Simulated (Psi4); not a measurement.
# A workflow on P2 (diphosphorus)

Aim: a geometry optimisation (CAM-B3LYP/STO-3G), then the harmonic vibrations, then the energy (MP2/cc-pVTZ), then the vertical excitations (TD-CAM-B3LYP/STO-3G) of P2 (diphosphorus). 

The calculation is run with Psi4 1.11.

**What was measured.**

Huber and Herzberg, Constants of Diatomic Molecules quotes, for the gas: bond length 1.8934 Å; harmonic wavenumber 780.77 cm⁻¹.

How close the calculation comes is told below.

## Step 1: The molecule

The species is P2 (2 atoms), meant as a singlet with charge 0. As SMILES, `P#P`. The bond length is the measured one. The run starts from this shape.

Bond lengths: P1–P2 1.893 Å.

## Step 2: A structure relaxation at CAM-B3LYP/STO-3G (density fitting) (run 1)

File p2.in:

```
memory 1.6 GB

molecule mol {
  0 1
  P      0.000000     0.000000     0.000000
  P      0.000000     0.000000     1.893400
}

set {
  basis STO-3G
  geom_maxiter 60
}

e_tot, wfn = opt("cam-b3lyp", return_wfn=True)
```

Command:

```
$ psi4 -i p2.in -o p2.out -n 1
```

p2.out:

```text
[...]
  Running in d2h symmetry.
[...]
  Nuclear repulsion =   62.884162036944140
[...]
  Multiplicity = 1
[...]
  Nalpha       = 15
  Nbeta        = 15
[...]
    Number of basis functions: 18
[...]
   @DF-RKS iter   1:  -674.87869869435531   -9.05559e-01   6.99411e-03 ADIIS/DIIS
[...]
   @DF-RKS iter   4:  -674.88486521836239    1.13687e-13   4.63691e-11 DIIS
[...]
  @DF-RKS Final Energy:  -674.88486521836239
   => Energetics <=
    Nuclear Repulsion Energy =             64.5405503887004102
    One-Electron Energy =               -1068.9278560414068124
    Two-Electron Energy =                 365.1068579673514591
    DFT Exchange-Correlation Energy =     -35.6044175330075987
    Empirical Dispersion Energy =           0.0000000000000000
    VV10 Nonlocal Energy =                  0.0000000000000000
    Total Energy =                       -674.8848652183623926
[...]
 Multipole Moments:
 ------------------------------------------------------------------------------------
     Multipole            Electronic (a.u.)      Nuclear  (a.u.)        Total (a.u.)
 ------------------------------------------------------------------------------------
 L = 1.  Multiply by 2.5417464519 to convert [e a0] to [Debye]
 Dipole X            :          0.0000000            0.0000000            0.0000000
 Dipole Y            :          0.0000000            0.0000000            0.0000000
 Dipole Z            :          0.0000000            0.0000000            0.0000000
 Magnitude           :                                                    0.0000000
[...]
  -Total Gradient:
     Atom            X                  Y                   Z
    ------   -----------------  -----------------  -----------------
       1        0.000000000000     0.000000000000    -0.000089502262
       2        0.000000000000    -0.000000000000     0.000089502262
[...]
```

On the terminal:

```text
Optimizer: Optimization complete!
```

It took 2.8 s on 1 thread of Intel Xeon 6975P-C (Granite Rapids), shared host; peak memory 0.23 GiB.

Step by step:

| step | energy from the first frame kept (eV) | largest force (eV/Å) |
| --- | --- | --- |
| 0 | 0.0000 | 2.4414 |
| 1 | -0.0614 | 0.0431 |
| 2 | -0.0614 | 0.0046 |

After the run. Bond lengths: P1–P2 1.845 Å.

## Step 3: Vibrational wavenumbers at CAM-B3LYP/STO-3G (density fitting) (run 2)

File calc.dat:

```
memory 1600 mb

molecule geom {
  P      0.00000000     0.00000000     0.04591279
  P      0.00000000     0.00000000     3.53209466
  units bohr
}

set {
  reference                  rks
  t                          298.15
  rotational_symmetry_number 2
}

frequencies('cam-b3lyp/STO-3G')
print_variables()
```

Command:

```
$ psi4 calc.dat calc.out -n 1
```

calc.out:

```text
[...]
  Running in d2h symmetry.
[...]
  Nuclear repulsion =   64.540522666420728
[...]
  Multiplicity = 1
[...]
  Nalpha       = 15
  Nbeta        = 15
[...]
    Number of basis functions: 18
[...]
   @DF-RKS iter   1:  -674.88083769230263   -8.49567e-01   7.19252e-03 ADIIS/DIIS
[...]
  Running in c2h symmetry.
[...]
   @DF-RKS iter   5:  -674.88486520485037   -5.68434e-13   9.03464e-10 DIIS
[...]
  @DF-RKS Final Energy:  -674.88486520485037
   => Energetics <=
    Nuclear Repulsion Energy =             64.5405183801617568
    One-Electron Energy =               -1068.9277946292522756
    Two-Electron Energy =                 365.1068283601091480
    DFT Exchange-Correlation Energy =     -35.6044173158690214
    Empirical Dispersion Energy =           0.0000000000000000
    VV10 Nonlocal Energy =                  0.0000000000000000
    Total Energy =                       -674.8848652048503709
[...]
  -Total Gradient:
     Atom            X                  Y                   Z
    ------   -----------------  -----------------  -----------------
       1        0.000000000000    -0.000000032989    -0.000090518534
       2        0.000000000000     0.000000032989     0.000090518534
[...]
  ==> Harmonic Vibrational Analysis <==
[...]
  Freq [cm^-1]                 987.2659
[...]
  IR activ [km/mol]             0.0000
[...]
  Total E_0, Enthalpy at 0 [K]                                                         -674.88261607 [Eh]
[...]
  Total H, Enthalpy at  298.15 [K]                                                     -674.87927273 [Eh]
[...]
  Total G, Gibbs energy at  298.15 [K]                                                 -674.90391472 [Eh]
[...]
```

It took 5.1 s on 1 thread of Intel Xeon 6975P-C (Granite Rapids), shared host; peak memory 0.22 GiB.

## Step 4: A single-point energy at MP2/cc-pVTZ (density fitting, density fitting for correlation) (run 3)

File run.py:

```python
import psi4

psi4.set_memory('1600 MB')
psi4.set_num_threads(1)
psi4.set_output_file('psi4.out', False)

mol = psi4.geometry("""
0 1
P
P 1 1.844808
symmetry c1
""")

psi4.set_options({
    'freeze_core': True,
})

energy_value, wavefunction = psi4.energy('mp2/cc-pVTZ', molecule=mol, return_wfn=True)
print(f'total energy {energy_value:.8f} hartree = {energy_value * 27.211386:.5f} eV')
```

Command:

```
$ python run.py
```

psi4.out:

```text
[...]
  Running in c1 symmetry.
[...]
  Nuclear repulsion =   64.540522591375364
[...]
  Multiplicity = 1
[...]
  Nalpha       = 15
  Nbeta        = 15
[...]
    Number of basis functions: 68
[...]
   @DF-RHF iter   1:  -681.48155367845266   -5.42238e-01   2.33634e-03 ADIIS/DIIS
[...]
   @DF-RHF iter   9:  -681.49054796835730   -2.72848e-12   1.70028e-09 DIIS
[...]
    Orbital Energies [Eh]
    ---------------------
    Doubly Occupied:
       1A    -79.964995     2A    -79.964988     3A     -7.510574
       4A     -7.509688     5A     -5.403187     6A     -5.401192
       7A     -5.401192     8A     -5.400848     9A     -5.400848
      10A     -5.400133    11A     -0.911735    12A     -0.599525
      13A     -0.406617    14A     -0.376954    15A     -0.376954
[...]
  @DF-RHF Final Energy:  -681.49054796835730
   => Energetics <=
    Nuclear Repulsion Energy =             64.5405225913753640
    One-Electron Energy =               -1072.0032797286703499
    Two-Electron Energy =                 325.9722091689375816
    Total Energy =                       -681.4905479683573049
[...]
 Multipole Moments:
 ------------------------------------------------------------------------------------
     Multipole            Electronic (a.u.)      Nuclear  (a.u.)        Total (a.u.)
 ------------------------------------------------------------------------------------
 L = 1.  Multiply by 2.5417464519 to convert [e a0] to [Debye]
 Dipole X            :          0.0000000            0.0000000            0.0000000
 Dipole Y            :          0.0000000            0.0000000            0.0000000
 Dipole Z            :         -0.0000000            0.0000000           -0.0000000
 Magnitude           :                                                    0.0000000
[...]
```

Standard output:

```text
total energy -681.76521580 hartree = -18551.77645 eV
```

It took 1.8 s on 1 thread of Intel Xeon 6975P-C (Granite Rapids), shared host; peak memory 0.28 GiB.

## Step 5: The excited states at TD-CAM-B3LYP/STO-3G (density fitting, save jk yes) (run 4)

File calc.dat:

```
memory 1600 MB

molecule {
  P
  P 1 r2

  r2 = 1.844808
}

set globals {
  basis STO-3G
  reference rks
  save_jk true
}

from psi4.driver.procrouting.response.scf_response import tdscf_excitations
e_tot, wfn = energy("cam-b3lyp", return_wfn=True)
states = tdscf_excitations(wfn, states=4, tda=False)
```

Command:

```
$ psi4 -i calc.dat -o calc.out -n 1
```

calc.out:

```text
Psi4 1.11 release

   => Loading Basis Set <=

    Name: STO-3G
    Role: ORBITAL
    Keyword: BASIS

         ---------------------------------------------------------
                                   SCF
                              RKS Reference
                        1 Threads,   1525 MiB Core
         ---------------------------------------------------------

  ==> Geometry <==

    Molecular point group: d2h
    Full point group: D_inf_h

    Geometry (in Angstrom), charge = 0, multiplicity = 1:

[... 89 lines left out ...]
    Weights Tolerance      =       1.00E-15
[... 69 lines left out ...]
  Energy and wave function converged.
[... 35 lines left out ...]
    Empirical Dispersion Energy =           0.0000000000000000
[... 68 lines left out ...]
  HamiltonianSolver iter   2:   1.98444e-05  2.63132e-10      6      Converged
[... 88 lines left out ...]
PsiException: Could not converge TDSCF solver (singlet excitations in irrep B2g) in 60 iterations.
[... 10 lines left out ...]
psi4.driver.p4util.exceptions.TDSCFConvergenceError: Could not converge TDSCF solver (singlet excitations in irrep B2g) in 60 iterations.
[... 17 lines left out ...]
!  Could not converge TDSCF solver (singlet excitations in irrep B2g) in 60        !
[... 1 line left out ...]
! ==> Convergence statistics from last iteration <==                               !
[... 6 lines left out ...]
    Psi4 run time: 0:00:06.03
```

It took 6.9 s on 1 thread of Intel Xeon 6975P-C (Granite Rapids), shared host; peak memory 0.21 GiB.

No converged result was reached.

## Step 6: Summary of results

| quantity | value |
| --- | --- |
| run 1, CAM-B3LYP/STO-3G: total energy at the end | -674.88487 Eh |
| run 1, CAM-B3LYP/STO-3G: dipole moment | 0.00 D |
| run 1, CAM-B3LYP/STO-3G: HOMO energy | -5.45 eV |
| run 1, CAM-B3LYP/STO-3G: LUMO energy | 3.81 eV |
| run 1, CAM-B3LYP/STO-3G: HOMO–LUMO gap | 9.26 eV |
| run 1, CAM-B3LYP/STO-3G: bond length | 1.845 Å |
| run 2, CAM-B3LYP/STO-3G: harmonic wavenumber | 987 cm⁻¹ |
| run 2, CAM-B3LYP/STO-3G: zero-point energy | 5.9 kJ/mol |
| run 2, CAM-B3LYP/STO-3G: ideal-gas entropy at 298.15 K (symmetry number 2 as used) | 51.9 cal/(mol K) |
| run 3, MP2/cc-pVTZ: total energy | -681.76522 Eh |
| run 3, MP2/cc-pVTZ: HOMO energy (Hartree–Fock orbitals) | -10.26 eV |
| run 3, MP2/cc-pVTZ: LUMO energy (Hartree–Fock orbitals) | 0.84 eV |
| run 3, MP2/cc-pVTZ: HOMO–LUMO gap (Hartree–Fock orbitals) | 11.10 eV |
| run 3, MP2/cc-pVTZ: correlation energy (10 core orbitals frozen) | -274.7 mEh |
| run 4, TD-CAM-B3LYP/STO-3G | no result (not converged) |

**Reading.** The optimisation (run 1, CAM-B3LYP/STO-3G) took 3 steps and changed the energy by -0.061 eV. The one mode (run 2, CAM-B3LYP/STO-3G) is real, so the shape is a minimum at this level. At CAM-B3LYP/STO-3G: Experiment gives 781 cm⁻¹ for the harmonic wavenumber (Huber and Herzberg, Constants of Diatomic Molecules), so the computed value is 206 cm⁻¹ (26 %) too high. 1 of the 4 runs did not end normally.
